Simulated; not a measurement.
BaZrO$_{3}$ (cubic perovskite, Pm-3m), plane-wave PAW r²SCAN, all energies at zero smearing, with the estimated change up to a 700 eV cutoff added, with one set of potentials and settings (totals compare only within such a set). Cell of 5 atoms (3 O, 1 Ba, 1 Zr): -11875.441 eV.

```json
[
 {"element": "O", "reference phase": "C2/m, 4 atoms in the cell, spin-polarised", "E (eV/atom)": "-566.0281"},
 {"element": "Ba", "reference phase": "Im-3m, 1 atoms in the cell", "E (eV/atom)": "-5964.4614"},
 {"element": "Zr", "reference phase": "P6_3/mmc, 2 atoms in the cell", "E (eV/atom)": "-4195.0260"}
]
```

Formation energy per atom, worked out: (-11875.441 − 3×(-566.0281) − 1×(-5964.4614) − 1×(-4195.0260))/5 = -3.574 eV/atom (-345 kJ per mol of atoms), at 0 K, without zero-point energy or fitted corrections.

Measured, for comparison: ΔH_f (eV/atom) -3.69 [room temperature; 298 K; as given in arXiv:1811.08952] against -3.57. The calculation is for a static lattice.

The cell was relaxed with r²SCAN under the symmetry of its start; phonons on a q-mesh show weakly imaginary modes. The run is not spin-polarised. The references are the lowest solids computed at this level, not always the standard phases (solids in place of the gases). Spin–orbit coupling is left out wherever it is not named.

Potentials: the later of the program's two PAW sets.
